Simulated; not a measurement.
**H₂F (doublet): one geometry, many settings at distance H1–H2 along a hydrogen transfer = 1.236 Å**

Aim: run H₂F (doublet) at one geometry under a spread of methods and options, and see what each costs and gives.

Program: an electronic-structure code, Gaussian basis. Level of theory: the settings change from run to run. These are calculated values, not measurements.

4 further runs of the same task are left out: 4 that didn't finish.

**1. The system**

The geometry derives from fragments relaxed apart (PBE0/def2-TZVP) and kept rigid, so it is no stationary point. A hydrogen atom is moved between rigid fragments.

3 atoms, charge 0, spin multiplicity 2.

Atoms are counted from 1 here; the program's logs count them from 0.

Bond lengths: H2–F3 0.900 Å.

**2. BCCD on UHF/def2-TZVP**

The input, in.yaml:

```yaml
crystal:
  periodic: [false, false, false]
  atoms:
    - {symbol: H, position_ang: [0.000000, 0.000000, -1.124000]}
    - {symbol: H, position_ang: [0.000000, 0.000000, 0.112000]}
    - {symbol: F, position_ang: [0.000000, 0.000000, 1.012000]}
basis:
  gaussian: {orbitals: def2-TZVP}
magnetization: {spin_polarized: true, initial_magnetization: 1}
correlation: {method: bccd, electrons: outside_noble_gas}
```

The run is started by

```
dft run in.yaml --threads 1 --pin off --events-out ev --progress --plain --max-ram 2393MiB
```

The program printed:

```text
Functional definition: HF
  name "HF"
  cite "Fock, Z. Phys. 61, 126 (1930) doi:10.1007/BF01340294"
  parent pbe
  exchange = exact_x
  correlation = 0
307 factors; integrals over basis functions are off by at most 1.6e-3 eV
mean field evaluation 1: about -2734.4017 eV, gradient 1.8e1 eV
mean field evaluation 2: about -2734.4028 eV, gradient 1.8e1 eV
mean field evaluation 4: about -2735.9883 eV, gradient 2.1e0 eV
mean field evaluation 8: about -2736.0473 eV, gradient 1.5e-3 eV
mean field evaluation 16: about -2736.0460 eV, gradient 2.7e-1 eV
mean field -2736.04734177 eV, -100.5478852505 hartree, gradient 4.8e-6 eV, S^2 0.752127; 0 other end points of the search recorded, 0 dependent functions left out
1 core orbitals not correlated: weight in the atoms' cores, before any rotation towards them, 1.000 or more for the frozen orbitals, at most 0.000 for the correlated occupied ones
reference -2736.04734177 eV, -100.5478852505 hartree; 5, 4 occupied and 37, 38 virtual orbitals, 307 factors
second order -7.33218130 eV of doubles, -0.00000000 eV of singles
cycle   1  -7.28551272 eV  change    4.7e-2 eV  update   4.0e-2
cycle   2  -7.39149183 eV  change   -1.1e-1 eV  update   1.1e-2
cycle   3  -7.41503764 eV  change   -2.4e-2 eV  update   5.7e-3
cycle   4  -7.41264500 eV  change    2.4e-3 eV  update   1.9e-3
cycle   5  -7.41198145 eV  change    6.6e-4 eV  update   9.0e-4
cycle   6  -7.41220856 eV  change   -2.3e-4 eV  update   2.7e-4
cycle   7  -7.41226511 eV  change   -5.7e-5 eV  update   6.6e-5
cycle   8  -7.41224532 eV  change    2.0e-5 eV  update   2.6e-5
cycle   9  -7.41224757 eV  change   -2.2e-6 eV  update   7.6e-6
Total energy: -2743.45958934 eV, -100.8202803245 hartree
```

Wall time 0.75 s (1 thread of Arm Neoverse V1, shared host).

From the report: ⟨S²⟩ of the determinant 0.752 (pure doublet: 0.75); correlation -7.4122 eV; largest double amplitude 0.04.

**3. CCSDT on UHF/def2-SVP**

in.yaml: that of step 2 with these lines changed.

```diff
@@ -7,4 +7,7 @@
 basis:
-  gaussian: {orbitals: def2-TZVP}
+  gaussian: {orbitals: def2-SVP}
 magnetization: {spin_polarized: true, initial_magnetization: 1}
-correlation: {method: bccd, electrons: outside_noble_gas}
+hamiltonian: {pseudopotentials: {relativity: none}}
+correlation: {method: ccsdt, electrons: outside_noble_gas}
+accuracy: high
+output: {forces: true}
```

The command is unchanged.

The program printed:

```text
Functional definition: HF
  name "HF"
  cite "Fock, Z. Phys. 61, 126 (1930) doi:10.1007/BF01340294"
  parent pbe
  exchange = exact_x
  correlation = 0
384 factors; integrals over basis functions are off by at most 3.2e-9 eV
mean field evaluation 1: about -2730.9394 eV, gradient 1.7e1 eV
mean field evaluation 2: about -2730.9400 eV, gradient 1.7e1 eV
mean field evaluation 4: about -2732.4200 eV, gradient 2.0e0 eV
mean field evaluation 8: about -2732.4666 eV, gradient 9.4e-4 eV
mean field evaluation 16: about -2732.4188 eV, gradient 2.0e0 eV
mean field -2732.46660763 eV, -100.4162956980 hartree, gradient 2.2e-8 eV, S^2 0.752104; 0 other end points of the search recorded, 0 dependent functions left out
1 core orbitals not correlated: weight in the atoms' cores, before any rotation towards them, 1.000 or more for the frozen orbitals, at most 0.000 for the correlated occupied ones
reference -2732.46660763 eV, -100.4162956980 hartree; 5, 4 occupied and 18, 19 virtual orbitals, 384 factors
second order -5.48725856 eV of doubles, -0.00000000 eV of singles
cycle   1  -5.54574758 eV  change   -5.8e-2 eV  update   3.7e-2
cycle   2  -5.66145935 eV  change   -1.2e-1 eV  update   1.3e-2
cycle   3  -5.70749727 eV  change   -4.6e-2 eV  update   6.9e-3
cycle   4  -5.70450863 eV  change    3.0e-3 eV  update   2.5e-3
cycle   5  -5.70280791 eV  change    1.7e-3 eV  update   1.4e-3
cycle   6  -5.70341630 eV  change   -6.1e-4 eV  update   4.6e-4
cycle   7  -5.70367880 eV  change   -2.6e-4 eV  update   1.7e-4
cycle   8  -5.70367765 eV  change    1.1e-6 eV  update   6.4e-5
cycle   9  -5.70364708 eV  change    3.1e-5 eV  update   2.2e-5
cycle  10  -5.70364664 eV  change    4.4e-7 eV  update   7.4e-6
cycle  11  -5.70364455 eV  change    2.1e-6 eV  update   2.4e-6
cycle  12  -5.70364504 eV  change   -4.8e-7 eV  update   9.8e-7
cycle  13  -5.70364608 eV  change   -1.0e-6 eV  update   3.6e-7
cycle  14  -5.70364624 eV  change   -1.6e-7 eV  update   1.1e-7
cycle  15  -5.70364623 eV  change    9.1e-9 eV  update   3.9e-8
cycle  16  -5.70364624 eV  change   -1.2e-8 eV  update   1.6e-8
cycle  17  -5.70364625 eV  change   -2.8e-9 eV  update   8.3e-9
cycle  18  -5.70364624 eV  change    9.4e-9 eV  update   8.7e-9
cycle  19  -5.70364624 eV  change   -1.3e-9 eV  update   3.4e-9
cycle  20  -5.70364624 eV  change  -4.4e-10 eV  update   1.6e-9
cycle  21  -5.70364624 eV  change  -8.2e-10 eV  update  7.1e-10
the calculation of the forces begins
Total energy: -2738.17025387 eV, -100.6259008313 hartree
Atom 0 at     0.000000     0.000000    -1.124000 Å, force    -0.000000    -0.000000    -1.154584 eV/Å
Atom 1 at     0.000000     0.000000     0.112000 Å, force    -0.000000    -0.000000    -1.210244 eV/Å
Atom 2 at     0.000000     0.000000     1.012000 Å, force     0.000000     0.000000     2.364828 eV/Å
Dipole moment:     0.000000     0.000000    -0.407826 e Å
```

Wall time 11 s (1 thread of Arm Neoverse V1, shared host).

From the report: ⟨S²⟩ of the determinant 0.752 (pure doublet: 0.75); correlation -5.7036 eV; T1 0.008; largest double amplitude 0.04.

**4. MRCISD+Q(5,4)/cc-pVDZ**

The input, in.yaml:

```yaml
crystal:
  periodic: [false, false, false]
  atoms:
    - {symbol: H, position_ang: [0.000000, 0.000000, -1.124000]}
    - {symbol: H, position_ang: [0.000000, 0.000000, 0.112000]}
    - {symbol: F, position_ang: [0.000000, 0.000000, 1.012000]}
basis:
  gaussian: {orbitals: cc-pVDZ}
magnetization: {spin_polarized: false, initial_magnetization: 1}
correlation: {method: fic_mrcisd_q, electrons: outside_noble_gas, active_space: {window: {electrons: 5, orbitals: 4}}}
```

Same command.

The program printed:

```text
Functional definition: HF
  name "HF"
  cite "Fock, Z. Phys. 61, 126 (1930) doi:10.1007/BF01340294"
  parent pbe
  exchange = exact_x
  correlation = 0
217 factors; integrals over basis functions are off by at most 1.2e-3 eV
mean field evaluation 1: about -2733.3206 eV, gradient 2.3e1 eV
mean field evaluation 2: about -2733.3210 eV, gradient 2.3e1 eV
mean field evaluation 4: about -2734.8002 eV, gradient 1.7e0 eV
mean field evaluation 8: about -2734.8200 eV, gradient 1.2e-4 eV
mean field -2734.82000840 eV, -100.5027815813 hartree, gradient 8.5e-7 eV, S^2 0.750000; 0 other end points of the search recorded, 0 dependent functions left out
reference -2734.82000840 eV, -100.5027815813 hartree; 6, 5 occupied and 18, 19 virtual orbitals, 217 factors
state -2735.43944234 eV, -100.5255453585 hartree
contracted CI cycle   1: correlation 0.00000000 eV, 0.0000000000 hartree, residual 2.87e1 eV
contracted CI cycle   2: correlation -4.84325098 eV, -0.1779861907 hartree, residual 4.23e0 eV
contracted CI cycle   3: correlation -4.97039457 eV, -0.1826586314 hartree, residual 8.70e-1 eV
contracted CI cycle   4: correlation -4.97658549 eV, -0.1828861435 hartree, residual 1.87e-1 eV
contracted CI cycle   5: correlation -4.97692329 eV, -0.1828985573 hartree, residual 5.96e-2 eV
contracted CI cycle   6: correlation -4.97696032 eV, -0.1828999182 hartree, residual 1.81e-2 eV
contracted CI cycle   7: correlation -4.97696292 eV, -0.1829000139 hartree, residual 4.27e-3 eV
contracted CI cycle   8: correlation -4.97696307 eV, -0.1829000192 hartree, residual 9.38e-4 eV
state -2735.43944234 eV, -100.5255453585 hartree; corrected -2740.59067345 eV, -100.7148496104 hartree
Total energy: -2740.59067345 eV, -100.7148496104 hartree
```

Wall time 0.3 s (1 thread of Arm Neoverse V1, shared host).

From the report: 24 determinants; active occupations 2.00, 1.98, 1.00, 0.02.

**5. NEVPT4(SD)(9,5)/STO-3G**

The input, in.yaml:

```yaml
crystal:
  periodic: [false, false, false]
  atoms:
    - {symbol: H, position_ang: [0.000000, 0.000000, -1.124000]}
    - {symbol: H, position_ang: [0.000000, 0.000000, 0.112000]}
    - {symbol: F, position_ang: [0.000000, 0.000000, 1.012000]}
basis:
  gaussian: {orbitals: STO-3G, fitting: {mean_field: def2-universal-jkfit}}
magnetization: {spin_polarized: false, initial_magnetization: 1}
correlation: {method: fic_nevpt4_sd, electrons: outside_noble_gas, active_space: {window: {electrons: 9, orbitals: 5}, states: [{multiplicity: 2, weights: [0.5, 1]}]}}
```

Same command.

The program printed:

```text
Functional definition: HF
  name "HF"
  cite "Fock, Z. Phys. 61, 126 (1930) doi:10.1007/BF01340294"
  parent pbe
  exchange = exact_x
  correlation = 0
113 factors; integrals over basis functions are off by at most 6.3e-3 eV
mean field evaluation 1: about -2693.1648 eV, gradient 1.5e1 eV
mean field evaluation 2: about -2694.3682 eV, gradient 3.2e0 eV
mean field evaluation 4: about -2694.4420 eV, gradient 4.1e-2 eV
mean field -2694.44200143 eV, -99.0189171940 hartree, gradient 1.8e-6 eV, S^2 0.750000; 0 other end points of the search recorded, 0 dependent functions left out
reference -2694.44200143 eV, -99.0189171940 hartree; 6, 5 occupied and 1, 2 virtual orbitals, 113 factors
state -2692.59075922 eV, -98.9508852976 hartree
state -2689.27977875 eV, -98.8292090098 hartree
state -2692.59075922 eV, -98.9508852976 hartree; corrected -2695.12463055 eV, -99.0440033516 hartree
state -2689.27977875 eV, -98.8292090098 hartree; corrected -2690.06988799 eV, -98.8582449886 hartree
Total energy: -2691.75480217 eV, -98.9201644429 hartree
```

Wall time 0.36 s (1 thread of Arm Neoverse V1, shared host).

From the report: 3 determinants; active occupations (of the averaged states) 2.00, 2.00, 2.00, 1.67, 1.33.

**6. BCCD on ROHF/def2-TZVP**

The input, in.yaml:

```yaml
crystal:
  periodic: [false, false, false]
  atoms:
    - {symbol: H, position_ang: [0.000000, 0.000000, -1.124000]}
    - {symbol: H, position_ang: [0.000000, 0.000000, 0.112000]}
    - {symbol: F, position_ang: [0.000000, 0.000000, 1.012000]}
basis:
  gaussian: {orbitals: def2-TZVP}
magnetization: {spin_polarized: false, initial_magnetization: 1}
correlation: {method: bccd, electrons: outside_noble_gas, diis_vectors: 4}
```

The command is unchanged.

The program printed:

```text
Functional definition: HF
  name "HF"
  cite "Fock, Z. Phys. 61, 126 (1930) doi:10.1007/BF01340294"
  parent pbe
  exchange = exact_x
  correlation = 0
307 factors; integrals over basis functions are off by at most 1.6e-3 eV
mean field evaluation 1: about -2734.3875 eV, gradient 2.5e1 eV
mean field evaluation 2: about -2734.3884 eV, gradient 2.5e1 eV
mean field evaluation 4: about -2736.0039 eV, gradient 1.8e0 eV
mean field evaluation 8: about -2736.0269 eV, gradient 3.3e-2 eV
mean field evaluation 16: about -2736.0265 eV, gradient 3.1e-1 eV
mean field -2736.02694062 eV, -100.5471355222 hartree, gradient 1.5e-6 eV, S^2 0.750000; 0 other end points of the search recorded, 0 dependent functions left out
1 core orbitals not correlated: weight in the atoms' cores, before any rotation towards them, 1.000 or more for the frozen orbitals, at most 0.000 for the correlated occupied ones
reference -2736.02694062 eV, -100.5471355222 hartree; 5, 4 occupied and 37, 38 virtual orbitals, 307 factors
second order -7.34149025 eV of doubles, -0.01053773 eV of singles
cycle   1  -7.30488227 eV  change    4.7e-2 eV  update   4.1e-2
cycle   2  -7.41242562 eV  change   -1.1e-1 eV  update   1.2e-2
cycle   3  -7.43721819 eV  change   -2.5e-2 eV  update   6.8e-3
cycle   4  -7.43361238 eV  change    3.6e-3 eV  update   2.7e-3
cycle   5  -7.43240993 eV  change    1.2e-3 eV  update   1.2e-3
cycle   6  -7.43241585 eV  change   -5.9e-6 eV  update   2.6e-4
cycle   7  -7.43260969 eV  change   -1.9e-4 eV  update   6.0e-5
cycle   8  -7.43262242 eV  change   -1.3e-5 eV  update   2.1e-5
cycle   9  -7.43262863 eV  change   -6.2e-6 eV  update   6.4e-6
cycle  10  -7.43263435 eV  change   -5.7e-6 eV  update   3.0e-6
Total energy: -2743.45957497 eV, -100.8202797964 hartree
```

Run time: 0.75 s. Hardware: 1 thread of Arm Neoverse V1, shared host.

From the report: correlation -7.4326 eV; largest double amplitude 0.04.

**7. CCSD on UHF/cc-pVTZ-DK**

The input, in.yaml:

```yaml
crystal:
  periodic: [false, false, false]
  atoms:
    - {symbol: H, position_ang: [0.000000, 0.000000, -1.124000]}
    - {symbol: H, position_ang: [0.000000, 0.000000, 0.112000]}
    - {symbol: F, position_ang: [0.000000, 0.000000, 1.012000]}
basis:
  gaussian: {orbitals: cc-pVTZ-DK}
magnetization: {spin_polarized: true, initial_magnetization: 1}
correlation: {method: ccsd, electrons: valence}
output: {forces: true}
```

Launched as before.

The program printed:

```text
Functional definition: HF
  name "HF"
  cite "Fock, Z. Phys. 61, 126 (1930) doi:10.1007/BF01340294"
  parent pbe
  exchange = exact_x
  correlation = 0
344 factors; integrals over basis functions are off by at most 9.3e-4 eV
mean field evaluation 1: about -2736.6471 eV, gradient 1.8e1 eV
mean field evaluation 2: about -2736.6505 eV, gradient 1.8e1 eV
mean field evaluation 4: about -2738.2132 eV, gradient 2.1e0 eV
mean field evaluation 8: about -2738.2698 eV, gradient 1.7e-3 eV
mean field evaluation 16: about -2738.2682 eV, gradient 2.7e-1 eV
mean field -2738.26977604 eV, -100.6295582037 hartree, gradient 5.0e-6 eV, S^2 0.752141; 0 other end points of the search recorded, 0 dependent functions left out
1 core orbitals not correlated: weight in the atoms' cores, before any rotation towards them, 1.000 or more for the frozen orbitals, at most 0.000 for the correlated occupied ones
reference -2738.26977604 eV, -100.6295582037 hartree; 5, 4 occupied and 52, 53 virtual orbitals, 344 factors
second order -7.49493960 eV of doubles, -0.00000000 eV of singles
cycle   1  -7.43003451 eV  change    6.5e-2 eV  update   3.9e-2
cycle   2  -7.55077292 eV  change   -1.2e-1 eV  update   1.0e-2
cycle   3  -7.57437796 eV  change   -2.4e-2 eV  update   5.6e-3
cycle   4  -7.57112977 eV  change    3.2e-3 eV  update   1.8e-3
cycle   5  -7.57104700 eV  change    8.3e-5 eV  update   9.4e-4
cycle   6  -7.57146964 eV  change   -4.2e-4 eV  update   2.3e-4
cycle   7  -7.57145258 eV  change    1.7e-5 eV  update   7.3e-5
cycle   8  -7.57144583 eV  change    6.7e-6 eV  update   2.0e-5
cycle   9  -7.57144630 eV  change   -4.6e-7 eV  update   5.8e-6
cycle  10  -7.57144480 eV  change    1.5e-6 eV  update   1.8e-6
the calculation of the forces begins
Total energy: -2745.84122084 eV, -100.9078036679 hartree
Relativity: scalar
Atom 0 at     0.000000     0.000000    -1.124000 Å, force    -0.000000     0.000000    -1.111429 eV/Å
Atom 1 at     0.000000     0.000000     0.112000 Å, force     0.000000     0.000000    -1.038619 eV/Å
Atom 2 at     0.000000     0.000000     1.012000 Å, force     0.000000     0.000000     2.150048 eV/Å
Dipole moment:     0.000000    -0.000000    -0.414318 e Å
```

Run time: 3.6 s. Hardware: 1 thread of Arm Neoverse V1, shared host.

From the report: ⟨S²⟩ of the determinant 0.752 (pure doublet: 0.75); correlation -7.5714 eV; T1 0.009; largest double amplitude 0.04.

**8. CCSDT(Q)/6-31++G****

The input, in.yaml:

```yaml
crystal:
  periodic: [false, false, false]
  atoms:
    - {symbol: H, position_ang: [0.000000, 0.000000, -1.124000]}
    - {symbol: H, position_ang: [0.000000, 0.000000, 0.112000]}
    - {symbol: F, position_ang: [0.000000, 0.000000, 1.012000]}
basis:
  gaussian: {orbitals: "6-31++G**"}
magnetization: {spin_polarized: false, initial_magnetization: 1}
hamiltonian: {xc: {name: PBE0}}
correlation: {method: ccsdt_q, electrons: all}
scf: {omitted_lower_state_checks: [cluster_reference]}
```

Same command.

The program printed:

```text
Functional definition: PBE0
  name "PBE0"
  cite "Adamo & Barone, J. Chem. Phys. 110, 6158 (1999) doi:10.1063/1.478522"
  cite "Perdew, Burke & Ernzerhof, Phys. Rev. Lett. 77, 3865 (1996) doi:10.1103/PhysRevLett.77.3865"
  parent pbe
  parameter a = 0.25
  parameter kappa = 0.804
  parameter beta = 0.06672455060314922
  exchange = (1 - a)*pbe_x(kappa = kappa, mu = beta*pi^2/3) + a*exact_x
  correlation = pbe_c(beta = beta)
these checks for a lower state are left out or cut short: cluster_reference
448 factors; integrals over basis functions are off by at most 2.4e-7 eV
mean field evaluation 1: about -2742.4770 eV, gradient 3.0e1 eV
mean field evaluation 2: about -2742.4759 eV, gradient 3.0e1 eV
mean field evaluation 4: about -2743.6969 eV, gradient 1.3e1 eV
mean field evaluation 8: about -2744.1023 eV, gradient 2.7e-1 eV
mean field evaluation 16: about -2744.1027 eV, gradient 3.1e-6 eV
mean field -2744.10265616 eV, -100.8439125941 hartree, gradient 3.1e-6 eV, S^2 0.750000; 0 other end points of the search recorded, 0 dependent functions left out
reference -2734.75355016 eV, -100.5003392857 hartree; 6, 5 occupied and 25, 26 virtual orbitals, 448 factors
second order -5.51317753 eV of doubles, -0.13177356 eV of singles
cycle   1  -5.42900876 eV  change    2.1e-1 eV  update   6.4e-2
cycle   2  -5.60940888 eV  change   -1.8e-1 eV  update   3.5e-2
cycle   3  -5.68289876 eV  change   -7.3e-2 eV  update   5.9e-3
cycle   4  -5.68510282 eV  change   -2.2e-3 eV  update   2.1e-3
cycle   5  -5.68133460 eV  change    3.8e-3 eV  update   1.1e-3
cycle   6  -5.68118645 eV  change    1.5e-4 eV  update   4.0e-4
cycle   7  -5.68160896 eV  change   -4.2e-4 eV  update   2.2e-4
cycle   8  -5.68177435 eV  change   -1.7e-4 eV  update   7.9e-5
cycle   9  -5.68175407 eV  change    2.0e-5 eV  update   3.0e-5
cycle  10  -5.68175072 eV  change    3.3e-6 eV  update   1.1e-5
cycle  11  -5.68174476 eV  change    6.0e-6 eV  update   4.7e-6
cycle  12  -5.68173795 eV  change    6.8e-6 eV  update   2.1e-6
cycle  13  -5.68173856 eV  change   -6.1e-7 eV  update   8.7e-7
perturbative correction -0.00883945 eV, -0.0003248438 hartree
Total energy: -2740.44412817 eV, -100.7094641704 hartree
Checks for a lower state left out: cluster_reference
```

Run time: 10 s. Hardware: 1 thread of Arm Neoverse V1, shared host.

From the report: correlation -5.6906 eV; T1 0.009; largest double amplitude 0.03. The orbitals are Kohn-Sham ones, so correlation energy and T1 don't compare with those on Hartree-Fock orbitals.

**9. The runs in one table**

```
                                          level         correlated  functions  energy (eV)    time
                          BCCD on UHF/def2-TZVP  outside noble gas         43   -2743.4596  0.75 s
                          CCSDT on UHF/def2-SVP  outside noble gas         24   -2738.1703    11 s
                          MRCISD+Q(5,4)/cc-pVDZ  outside noble gas         24   -2740.5907   0.3 s
NEVPT4(SD)(9,5)/STO-3G (mean of several states)  outside noble gas          7   -2691.7548  0.36 s
                         BCCD on ROHF/def2-TZVP  outside noble gas         43   -2743.4596  0.75 s
                         CCSD on UHF/cc-pVTZ-DK            valence         58   -2745.8412   3.6 s
          CCSDT(Q)/6-31++G** (on PBE0 orbitals)                all         31   -2740.4441    10 s
```

**10. Summary of results**

```
quantity                         value
    runs                             7
quickest  MRCISD+Q(5,4)/cc-pVDZ, 0.3 s
 slowest   CCSDT on UHF/def2-SVP, 11 s
```

**Reading.** Total energies in different bases, with other cores or another treatment of relativity can't be set against each other. CCSDT on UHF/def2-SVP took 37 times as long as MRCISD+Q(5,4)/cc-pVDZ; the jobs differ in more than the method.
